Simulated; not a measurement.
# NH₄+ (singlet): correlated methods under varied settings at distance N1–H4 = 1.143 Å

Aim: run NH₄+ (singlet) at one geometry under a spread of methods and options, and see what each costs and gives.

Program: an electronic-structure code, Gaussian basis. Level of theory: the settings change from run to run. These are calculated values, not measurements.

18 further runs of the same task are left out: 15 that didn't finish, 3 set aside as unsound or not needed.

**1. What is computed**

The geometry derives from a PBE0/def2-TZVP stationary point (not a proven minimum). One bond is set to the value named and the two fragments are kept rigid.

5 atoms, charge 1, spin multiplicity 1.

Atoms are counted from 1 here; the program's logs count them from 0.

Bond lengths: N1–H2 1.024 Å, N1–H3 1.024 Å, N1–H4 1.143 Å, N1–H5 1.024 Å. Angles: H2–N1–H3 109.5°, H2–N1–H4 109.5°, H2–N1–H5 109.5°, H3–N1–H4 109.5°, H3–N1–H5 109.5°, H4–N1–H5 109.5°.

**2. MRCISD+Q(4,3)/6-31G**

in.yaml reads:

```yaml
crystal:
  periodic: [false, false, false]
  atoms:
    - {symbol: N, position_ang: [0.003840, -0.003844, 0.003875]}
    - {symbol: H, position_ang: [0.594184, 0.588457, 0.594089]}
    - {symbol: H, position_ang: [-0.589080, -0.592091, 0.595559]}
    - {symbol: H, position_ang: [-0.653871, 0.654553, -0.659735]}
    - {symbol: H, position_ang: [0.595401, -0.597497, -0.583757]}
basis:
  gaussian: {orbitals: 6-31G}
total_charge: 1
correlation: {method: fic_mrcisd_q, electrons: outside_noble_gas, active_space: {window: {electrons: 4, orbitals: 3}}}
```

Run with:

```sh
dft run in.yaml --threads 1 --pin off --events-out ev --progress --plain --max-ram 2393MiB
```

Output:

```text
Functional definition: HF
  name "HF"
  cite "Fock, Z. Phys. 61, 126 (1930) doi:10.1007/BF01340294"
  parent pbe
  exchange = exact_x
  correlation = 0
260 factors; integrals over basis functions are off by at most 2.3e-4 eV
mean field evaluation 1: about -1534.0512 eV, gradient 4.3e1 eV
mean field evaluation 2: about -1534.0479 eV, gradient 4.3e1 eV
mean field evaluation 4: about -1537.5677 eV, gradient 1.2e0 eV
mean field evaluation 8: about -1537.5716 eV, gradient 1.4e-4 eV
mean field -1537.57156126 eV, -56.5047126727 hartree, gradient 1.9e-6 eV, S^2 0.000000; 0 other end points of the search recorded, 0 dependent functions left out
reference -1537.57156126 eV, -56.5047126727 hartree; 5, 5 occupied and 12, 12 virtual orbitals, 260 factors
state -1538.16394904 eV, -56.5264825224 hartree
contracted CI cycle   1: correlation 0.00000000 eV, 0.0000000000 hartree, residual 1.57e1 eV
contracted CI cycle   2: correlation -2.87708128 eV, -0.1057307869 hartree, residual 3.12e0 eV
contracted CI cycle   3: correlation -3.01554561 eV, -0.1108192572 hartree, residual 7.68e-1 eV
contracted CI cycle   4: correlation -3.02445829 eV, -0.1111467922 hartree, residual 1.51e-1 eV
contracted CI cycle   5: correlation -3.02480447 eV, -0.1111595140 hartree, residual 3.33e-2 eV
contracted CI cycle   6: correlation -3.02482155 eV, -0.1111601415 hartree, residual 7.16e-3 eV
contracted CI cycle   7: correlation -3.02482226 eV, -0.1111601677 hartree, residual 1.35e-3 eV
state -1538.16394904 eV, -56.5264825224 hartree; corrected -1541.31466401 eV, -56.6422691619 hartree
Total energy: -1541.31466401 eV, -56.6422691619 hartree
```

Run time: 0.24 s. Hardware: 1 thread of Arm Neoverse V2, shared host.

From the report: 9 determinants; active occupations 2.00, 1.97, 0.03.

**3. CCSD(T) on RHF/6-31G**

Changes to in.yaml since step 2:

```diff
@@ -11,2 +11,4 @@
 total_charge: 1
-correlation: {method: fic_mrcisd_q, electrons: outside_noble_gas, active_space: {window: {electrons: 4, orbitals: 3}}}
+magnetization: {spin_polarized: false}
+correlation: {method: ccsd_t, electrons: outside_noble_gas}
+scf: {lower_state_search: off}
```

Same command.

Output:

```text
Functional definition: HF
  name "HF"
  cite "Fock, Z. Phys. 61, 126 (1930) doi:10.1007/BF01340294"
  parent pbe
  exchange = exact_x
  correlation = 0
these checks for a lower state are left out or cut short: stability, starts, cluster_reference, orbital_swaps, neighbouring_geometries, increment
260 factors; integrals over basis functions are off by at most 2.3e-4 eV
mean field evaluation 1: about -1534.0512 eV, gradient 4.3e1 eV
mean field evaluation 2: about -1534.0479 eV, gradient 4.3e1 eV
mean field evaluation 4: about -1537.5677 eV, gradient 1.2e0 eV
mean field evaluation 8: about -1537.5716 eV, gradient 1.4e-4 eV
mean field -1537.57156126 eV, -56.5047126727 hartree, gradient 1.9e-6 eV, S^2 0.000000; 0 other end points of the search recorded, 0 dependent functions left out
1 core orbitals not correlated: weight in the atoms' cores, before any rotation towards them, 1.000 or more for the frozen orbitals, at most 0.000 for the correlated occupied ones
reference -1537.57156126 eV, -56.5047126727 hartree; 4, 4 occupied and 12, 12 virtual orbitals, 260 factors
second order -3.29295197 eV of doubles, -0.00000000 eV of singles
cycle   1  -3.54556048 eV  change   -2.5e-1 eV  update   3.9e-2
cycle   2  -3.69874923 eV  change   -1.5e-1 eV  update   1.5e-2
cycle   3  -3.71238057 eV  change   -1.4e-2 eV  update   2.9e-3
cycle   4  -3.71349757 eV  change   -1.1e-3 eV  update   6.7e-4
cycle   5  -3.71362701 eV  change   -1.3e-4 eV  update   1.3e-4
cycle   6  -3.71366006 eV  change   -3.3e-5 eV  update   2.1e-5
cycle   7  -3.71367040 eV  change   -1.0e-5 eV  update   4.5e-6
cycle   8  -3.71366941 eV  change    9.8e-7 eV  update   6.6e-7
perturbative correction -0.03987176 eV, -0.0014652603 hartree
Total energy: -1541.32510243 eV, -56.6426527667 hartree
Checks for a lower state left out: stability, starts, cluster_reference, orbital_swaps, neighbouring_geometries, increment
```

Wall time 0.12 s (1 thread of Arm Neoverse V2, shared host).

From the report: correlation -3.7535 eV; T1 0.007; largest double amplitude 0.05.

**4. HF/cc-pVDZ**

Changes to in.yaml since step 3:

```diff
@@ -9,6 +9,7 @@
 basis:
-  gaussian: {orbitals: 6-31G}
+  gaussian: {orbitals: cc-pVDZ}
 total_charge: 1
-magnetization: {spin_polarized: false}
-correlation: {method: ccsd_t, electrons: outside_noble_gas}
-scf: {lower_state_search: off}
+magnetization: {spin_polarized: true, initial_magnetization: 0}
+hamiltonian: {xc: hf}
+accuracy: high
+output: {orbitals: {seedname: orbitals}}
```

The command is unchanged.

Output:

```text
Functional definition: HF
  name "HF"
  cite "Fock, Z. Phys. 61, 126 (1930) doi:10.1007/BF01340294"
  parent pbe
  exchange = exact_x
  correlation = 0
765 factors; integrals over basis functions are off by at most 2.8e-9 eV
mean field evaluation 1: about -1534.4992 eV, gradient 3.2e1 eV
mean field evaluation 2: about -1534.4986 eV, gradient 3.2e1 eV
mean field evaluation 4: about -1538.3610 eV, gradient 1.2e0 eV
mean field evaluation 8: about -1538.3731 eV, gradient 2.3e-6 eV
mean field -1538.37314168 eV, -56.5341702100 hartree, gradient 1.8e-8 eV, S^2 0.000000; 0 other end points of the search recorded, 0 dependent functions left out
reference -1538.37314168 eV, -56.5341702100 hartree; 5, 5 occupied and 29, 29 virtual orbitals, 765 factors
Total energy: -1538.37314168 eV, -56.5341702100 hartree
```

It took 0.18 s on 1 thread of Arm Neoverse V2, shared host.

From the report: ⟨S²⟩ of the determinant 0.000 (pure singlet: 0.00).

**5. CISDT/6-31G**

Changes to in.yaml since step 4:

```diff
@@ -9,7 +9,4 @@
 basis:
-  gaussian: {orbitals: cc-pVDZ}
+  gaussian: {orbitals: 6-31G}
 total_charge: 1
-magnetization: {spin_polarized: true, initial_magnetization: 0}
-hamiltonian: {xc: hf}
-accuracy: high
-output: {orbitals: {seedname: orbitals}}
+correlation: {active_space: {ras: {orbitals: [5, 0, 12], electrons: 10, max_holes: 3, max_particles: 3}, fixed_orbitals: true}}
```

The command is unchanged.

Output:

```text
Functional definition: HF
  name "HF"
  cite "Fock, Z. Phys. 61, 126 (1930) doi:10.1007/BF01340294"
  parent pbe
  exchange = exact_x
  correlation = 0
260 factors; integrals over basis functions are off by at most 2.3e-4 eV
mean field evaluation 1: about -1534.0512 eV, gradient 4.3e1 eV
mean field evaluation 2: about -1534.0479 eV, gradient 4.3e1 eV
mean field evaluation 4: about -1537.5677 eV, gradient 1.2e0 eV
mean field evaluation 8: about -1537.5716 eV, gradient 1.4e-4 eV
mean field -1537.57156126 eV, -56.5047126727 hartree, gradient 1.9e-6 eV, S^2 0.000000; 0 other end points of the search recorded, 0 dependent functions left out
reference -1537.57156126 eV, -56.5047126727 hartree; 5, 5 occupied and 12, 12 virtual orbitals, 260 factors
state -1541.19931119 eV, -56.6380300239 hartree
Total energy: -1541.19931119 eV, -56.6380300239 hartree
```

Run time: 0.42 s. Hardware: 1 thread of Arm Neoverse V2, shared host.

From the report: 44,953 determinants.

**6. CASCI(6,5)/6-31G**

Changes to in.yaml since step 5:

```diff
@@ -11,2 +11,4 @@
 total_charge: 1
-correlation: {active_space: {ras: {orbitals: [5, 0, 12], electrons: 10, max_holes: 3, max_particles: 3}, fixed_orbitals: true}}
+correlation: {active_space: {window: {electrons: 6, orbitals: 5}, fixed_orbitals: true}}
+accuracy: high
+output: {forces: true}
```

Launched as before.

Output:

```text
Functional definition: HF
  name "HF"
  cite "Fock, Z. Phys. 61, 126 (1930) doi:10.1007/BF01340294"
  parent pbe
  exchange = exact_x
  correlation = 0
408 factors; integrals over basis functions are off by at most 2.6e-9 eV
mean field evaluation 1: about -1534.0512 eV, gradient 4.3e1 eV
mean field evaluation 2: about -1534.0479 eV, gradient 4.3e1 eV
mean field evaluation 4: about -1537.5677 eV, gradient 1.2e0 eV
mean field evaluation 8: about -1537.5716 eV, gradient 1.4e-4 eV
mean field -1537.57155597 eV, -56.5047124786 hartree, gradient 1.4e-8 eV, S^2 0.000000; 0 other end points of the search recorded, 0 dependent functions left out
reference -1537.57155597 eV, -56.5047124786 hartree; 5, 5 occupied and 12, 12 virtual orbitals, 408 factors
state -1537.74200409 eV, -56.5109763315 hartree
the calculation of the forces begins
Total energy: -1537.74200409 eV, -56.5109763315 hartree
Atom 0 at     0.003840    -0.003844     0.003875 Å, force    -1.372046     1.373499    -1.384372 eV/Å
Atom 1 at     0.594184     0.588457     0.594089 Å, force    -0.395378    -0.167789    -0.396337 eV/Å
Atom 2 at    -0.589080    -0.592091     0.595559 Å, force     0.168196     0.394488    -0.397030 eV/Å
Atom 3 at    -0.653871     0.654553    -0.659735 Å, force     1.995186    -1.997267     2.013079 eV/Å
Atom 4 at     0.595401    -0.597497    -0.583757 Å, force    -0.395958     0.397070     0.164660 eV/Å
Dipole moment:    -0.016715     0.016733    -0.016865 e Å
```

It took 0.15 s on 1 thread of Arm Neoverse V2, shared host.

From the report: 52 determinants; active occupations 2.00, 2.00, 1.99, 0.01, 0.00.

**7. CCSD(T) on RHF/cc-pVDZ**

Changes to in.yaml since step 6:

```diff
@@ -9,6 +9,7 @@
 basis:
-  gaussian: {orbitals: 6-31G}
+  gaussian: {orbitals: cc-pVDZ, fitting: {mean_field: def2-universal-jkfit}}
 total_charge: 1
-correlation: {active_space: {window: {electrons: 6, orbitals: 5}, fixed_orbitals: true}}
-accuracy: high
+magnetization: {spin_polarized: false}
+correlation: {method: ccsd_t, electrons: outside_noble_gas, diis_vectors: 2}
+scf: {lower_state_search: light}
 output: {forces: true}
```

Launched as before.

Output:

```text
Functional definition: HF
  name "HF"
  cite "Fock, Z. Phys. 61, 126 (1930) doi:10.1007/BF01340294"
  parent pbe
  exchange = exact_x
  correlation = 0
149 factors; integrals over basis functions are off by at most 2.8e-1 eV
mean field evaluation 1: about -1534.4982 eV, gradient 4.5e1 eV
mean field evaluation 2: about -1537.4442 eV, gradient 2.2e1 eV
mean field evaluation 4: about -1538.3731 eV, gradient 2.1e-1 eV
mean field evaluation 8: about -1538.3732 eV, gradient 1.2e-6 eV
mean field -1538.37318454 eV, -56.5341717850 hartree, gradient 1.2e-6 eV, S^2 0.000000; 0 other end points of the search recorded, 0 dependent functions left out
1 core orbitals not correlated: weight in the atoms' cores, before any rotation towards them, 1.000 or more for the frozen orbitals, at most 0.000 for the correlated occupied ones
reference -1538.37318454 eV, -56.5341717850 hartree; 4, 4 occupied and 29, 29 virtual orbitals, 149 factors
second order -5.12149840 eV of doubles, -0.00000000 eV of singles
cycle   1  -5.47022320 eV  change   -3.5e-1 eV  update   3.7e-2
cycle   2  -5.61137931 eV  change   -1.4e-1 eV  update   1.3e-2
cycle   3  -5.62438159 eV  change   -1.3e-2 eV  update   3.1e-3
cycle   4  -5.62616307 eV  change   -1.8e-3 eV  update   7.2e-4
cycle   5  -5.62573139 eV  change    4.3e-4 eV  update   1.5e-4
cycle   6  -5.62577551 eV  change   -4.4e-5 eV  update   3.9e-5
cycle   7  -5.62575918 eV  change    1.6e-5 eV  update   8.9e-6
cycle   8  -5.62575542 eV  change    3.8e-6 eV  update   3.0e-6
perturbative correction -0.10514164 eV, -0.0038638838 hartree
the calculation of the forces begins
Total energy: -1544.10408159 eV, -56.7447783672 hartree
Atom 0 at     0.003840    -0.003844     0.003875 Å, force    -2.005423     2.007538    -2.023430 eV/Å
Atom 1 at     0.594184     0.588457     0.594089 Å, force     0.169333     0.270491     0.168838 eV/Å
Atom 2 at    -0.589080    -0.592091     0.595559 Å, force    -0.270677    -0.168512     0.169393 eV/Å
Atom 3 at    -0.653871     0.654553    -0.659735 Å, force     1.936982    -1.939002     1.954353 eV/Å
Atom 4 at     0.595401    -0.597497    -0.583757 Å, force     0.169785    -0.170514    -0.269153 eV/Å
Dipole moment:    -0.021312     0.021334    -0.021503 e Å
```

Wall time 0.24 s (1 thread of Arm Neoverse V2, shared host).

From the report: correlation -5.7309 eV; T1 0.005; largest double amplitude 0.04.

**8. CASCI(2,8)/6-31G**

Changes to in.yaml since step 7:

```diff
@@ -9,7 +9,4 @@
 basis:
-  gaussian: {orbitals: cc-pVDZ, fitting: {mean_field: def2-universal-jkfit}}
+  gaussian: {orbitals: 6-31G}
 total_charge: 1
-magnetization: {spin_polarized: false}
-correlation: {method: ccsd_t, electrons: outside_noble_gas, diis_vectors: 2}
-scf: {lower_state_search: light}
-output: {forces: true}
+correlation: {active_space: {window: {electrons: 2, orbitals: 8}, fixed_orbitals: true}}
```

Same command.

Output:

```text
Functional definition: HF
  name "HF"
  cite "Fock, Z. Phys. 61, 126 (1930) doi:10.1007/BF01340294"
  parent pbe
  exchange = exact_x
  correlation = 0
260 factors; integrals over basis functions are off by at most 2.3e-4 eV
mean field evaluation 1: about -1534.0512 eV, gradient 4.3e1 eV
mean field evaluation 2: about -1534.0479 eV, gradient 4.3e1 eV
mean field evaluation 4: about -1537.5677 eV, gradient 1.2e0 eV
mean field evaluation 8: about -1537.5716 eV, gradient 1.4e-4 eV
mean field -1537.57156126 eV, -56.5047126727 hartree, gradient 1.9e-6 eV, S^2 0.000000; 0 other end points of the search recorded, 0 dependent functions left out
reference -1537.57156126 eV, -56.5047126727 hartree; 5, 5 occupied and 12, 12 virtual orbitals, 260 factors
state -1537.78208012 eV, -56.5124490981 hartree
Total energy: -1537.78208012 eV, -56.5124490981 hartree
```

It took 0.09 s on 1 thread of Arm Neoverse V2, shared host.

From the report: 40 determinants; active occupations 1.99, 0.01, 0.00, 0.00, 0.00, 0.00, 0.00, 0.00.

**9. CCSD(T)/aug-cc-pVDZ**

Changes to in.yaml since step 8:

```diff
@@ -9,4 +9,6 @@
 basis:
-  gaussian: {orbitals: 6-31G}
+  gaussian: {orbitals: aug-cc-pVDZ, fitting: {mean_field: def2-universal-jkfit}}
 total_charge: 1
-correlation: {active_space: {window: {electrons: 2, orbitals: 8}, fixed_orbitals: true}}
+magnetization: {spin_polarized: true, initial_magnetization: 0}
+hamiltonian: {xc: {name: B3LYP}}
+correlation: {method: ccsd_t, electrons: outside_noble_gas}
```

Launched as before.

Output:

```text
Functional definition: B3LYP
  name "B3LYP"
  cite "Stephens, Devlin, Chabalowski & Frisch, J. Phys. Chem. 98, 11623 (1994) doi:10.1021/j100096a001"
  cite "Becke, Phys. Rev. A 38, 3098 (1988) doi:10.1103/PhysRevA.38.3098"
  cite "Lee, Yang & Parr, Phys. Rev. B 37, 785 (1988) doi:10.1103/PhysRevB.37.785"
  cite "Vosko, Wilk & Nusair, Can. J. Phys. 58, 1200 (1980) doi:10.1139/p80-159"
  parameter a0 = 0.2
  parameter ax = 0.72
  parameter ac = 0.81
  exchange = (1 - a0 - ax)*slater_x + ax*b88_x + a0*exact_x
  correlation = (1 - ac)*vwn_rpa_c + ac*lyp_c
149 factors; integrals over basis functions are off by at most 2.8e-1 eV
mean field evaluation 1: about -1533.1628 eV, gradient 6.4e1 eV
mean field evaluation 2: about -1533.1629 eV, gradient 6.4e1 eV
mean field evaluation 4: about -1548.1721 eV, gradient 4.5e0 eV
mean field evaluation 8: about -1548.2634 eV, gradient 4.8e-2 eV
mean field -1548.26343657 eV, -56.8976318432 hartree, gradient 1.6e-6 eV, S^2 0.000000; 0 other end points of the search recorded, 0 dependent functions left out
1 core orbitals not correlated: weight in the atoms' cores, before any rotation towards them, 1.000 or more for the frozen orbitals, at most 0.000 for the correlated occupied ones
reference -1538.28481451 eV, -56.5309242462 hartree; 4, 4 occupied and 54, 54 virtual orbitals, 149 factors
second order -5.40692508 eV of doubles, -0.12467919 eV of singles
cycle   1  -5.78313934 eV  change   -2.6e-1 eV  update   3.7e-2
cycle   2  -5.90939628 eV  change   -1.3e-1 eV  update   1.2e-2
cycle   3  -5.92798006 eV  change   -1.9e-2 eV  update   3.4e-3
cycle   4  -5.92855764 eV  change   -5.8e-4 eV  update   8.0e-4
cycle   5  -5.92857412 eV  change   -1.6e-5 eV  update   1.6e-4
cycle   6  -5.92860634 eV  change   -3.2e-5 eV  update   4.0e-5
cycle   7  -5.92861436 eV  change   -8.0e-6 eV  update   6.6e-6
perturbative correction -0.13297281 eV, -0.0048866605 hartree
Total energy: -1544.34640167 eV, -56.7536834658 hartree
```

Run time: 1.6 s. Hardware: 1 thread of Arm Neoverse V2, shared host.

From the report: ⟨S²⟩ of the determinant 0.000 (pure singlet: 0.00); correlation -6.0616 eV; T1 0.007; largest double amplitude 0.02. The orbitals are Kohn-Sham ones, so correlation energy and T1 don't compare with those on Hartree-Fock orbitals.

**10. CCSDT(Q)/B on UHF/STO-3G**

Changes to in.yaml since step 9:

```diff
@@ -9,6 +9,6 @@
 basis:
-  gaussian: {orbitals: aug-cc-pVDZ, fitting: {mean_field: def2-universal-jkfit}}
+  gaussian: {orbitals: STO-3G}
 total_charge: 1
 magnetization: {spin_polarized: true, initial_magnetization: 0}
-hamiltonian: {xc: {name: B3LYP}}
-correlation: {method: ccsd_t, electrons: outside_noble_gas}
+correlation: {method: ccsdt_q_b, electrons: valence}
+output: {forces: true}
```

Same command.

Output:

```text
Functional definition: HF
  name "HF"
  cite "Fock, Z. Phys. 61, 126 (1930) doi:10.1007/BF01340294"
  parent pbe
  exchange = exact_x
  correlation = 0
125 factors; integrals over basis functions are off by at most 2.1e-8 eV
mean field evaluation 1: about -1519.5140 eV, gradient 9.4e0 eV
mean field evaluation 2: about -1519.5317 eV, gradient 9.5e0 eV
mean field evaluation 4: about -1520.0107 eV, gradient 5.1e-2 eV
mean field evaluation 8: about -1520.0103 eV, gradient 8.2e-5 eV
mean field -1520.01033910 eV, -55.8593496619 hartree, gradient 1.6e-6 eV, S^2 0.000000; 0 other end points of the search recorded, 0 dependent functions left out
1 core orbitals not correlated: weight in the atoms' cores, before any rotation towards them, 1.000 or more for the frozen orbitals, at most 0.000 for the correlated occupied ones
reference -1520.01033910 eV, -55.8593496619 hartree; 4, 4 occupied and 4, 4 virtual orbitals, 125 factors
second order -1.76356794 eV of doubles, -0.00000000 eV of singles
cycle   1  -2.12989286 eV  change   -3.7e-1 eV  update   4.3e-2
cycle   2  -2.31620753 eV  change   -1.9e-1 eV  update   1.6e-2
cycle   3  -2.32933754 eV  change   -1.3e-2 eV  update   2.5e-3
cycle   4  -2.32965454 eV  change   -3.2e-4 eV  update   6.3e-4
cycle   5  -2.32967440 eV  change   -2.0e-5 eV  update   8.0e-5
cycle   6  -2.32969663 eV  change   -2.2e-5 eV  update   1.2e-5
cycle   7  -2.32969286 eV  change    3.8e-6 eV  update   1.8e-6
cycle   8  -2.32969257 eV  change    2.9e-7 eV  update   2.6e-7
perturbative correction -0.00120525 eV, -0.0000442922 hartree
the calculation of the forces begins
mean field evaluation 16: about -1520.0103 eV, gradient 1.6e-6 eV
Total energy: -1522.34123693 eV, -55.9450085771 hartree
Atom 0 at     0.003840    -0.003844     0.003875 Å, force    -2.849771     2.852773    -2.875357 eV/Å
Atom 1 at     0.594184     0.588457     0.594089 Å, force     1.277592     1.379065     1.276869 eV/Å
Atom 2 at    -0.589080    -0.592091     0.595559 Å, force    -1.380415    -1.272847     1.280183 eV/Å
Atom 3 at    -0.653871     0.654553    -0.659735 Å, force     1.672268    -1.674012     1.687264 eV/Å
Atom 4 at     0.595401    -0.597497    -0.583757 Å, force     1.280326    -1.284979    -1.368960 eV/Å
Dipole moment:    -0.016074     0.016091    -0.016218 e Å
```

It took 3.7 s on 1 thread of Arm Neoverse V2, shared host.

From the report: ⟨S²⟩ of the determinant 0.000 (pure singlet: 0.00); correlation -2.3309 eV; T1 0.005; largest double amplitude 0.08.

**11. The runs in one table**

Where basis and cores are those of an earlier FCI/6-31G run (-1541.3367 eV), and the state is the same kind, the miss against it is given.

```tsv
level	correlated	functions	energy (eV)	from FCI (meV)	time
MRCISD+Q(4,3)/6-31G	outside noble gas	17	-1541.3147	22.1	0.24 s
CCSD(T) on RHF/6-31G	outside noble gas	17	-1541.3251	11.6	0.12 s
HF/cc-pVDZ		34	-1538.3731		0.18 s
CISDT/6-31G	all	17	-1541.1993		0.42 s
CASCI(6,5)/6-31G		17	-1537.7420	3594.7	0.15 s
CCSD(T) on RHF/cc-pVDZ	outside noble gas	34	-1544.1041		0.24 s
CASCI(2,8)/6-31G		17	-1537.7821	3554.6	0.09 s
CCSD(T)/aug-cc-pVDZ (on B3LYP orbitals)	outside noble gas	59	-1544.3464		1.6 s
CCSDT(Q)/B on UHF/STO-3G	valence	9	-1522.3412		3.7 s
```

**12. Results**

```
quantity                            value
    runs                                9
quickest         CASCI(2,8)/6-31G, 0.09 s
 slowest  CCSDT(Q)/B on UHF/STO-3G, 3.7 s
```

Total energies in different bases, with other cores or another treatment of relativity can't be set against each other. CCSDT(Q)/B on UHF/STO-3G took 41 times as long as CASCI(2,8)/6-31G; the jobs differ in more than the method. Among the correlated runs with a miss given, it spans +12 to +22 meV. Hartree-Fock, CASSCF and CASCI lack dynamic correlation by design.
